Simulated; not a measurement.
## Ladder of methods for the work function of the (111) face of bcc Mo

Reference value: 4.52 eV (measured, temperature not stated; as tabulated in Tran et al. (2019), arXiv:1902.07811).

```tsv
level (code)	value (eV)	difference (eV)
LDA	4.28	-0.24
PBE	3.97	-0.55
PBEsol	4.07	-0.45
r²SCAN	3.99	-0.53
HSE06	3.94	-0.58
```

Closest of the ranked levels: LDA (-0.24 eV). Once the reference is moved by up to 0.10 eV (a margin picked here for doubts on the reference and the settings, and for temperature and zero-point motion) and values within 0.033 eV count as equal, the farthest can be HSE06 (-0.58 eV) or PBE (-0.55 eV). All 5 levels lie below the reference.

Computed faces are unreconstructed. HSE06: exact exchange on metals is sensitive to the k mesh and can open a false gap. HSE06: the run warned that the count of filled bands differs between k points. Values are at the level's own equilibrium cell; HSE06 at the r²SCAN cell and on a thinner slab (12 atomic layers against 18), so its small differences from PBE and r²SCAN are not settled. The program's density-functional and Hartree–Fock values are scalar-relativistic unless marked +SOC, with PAW data made under PBE.

Differences are worked out from the printed values.

The program is a first-principles code.
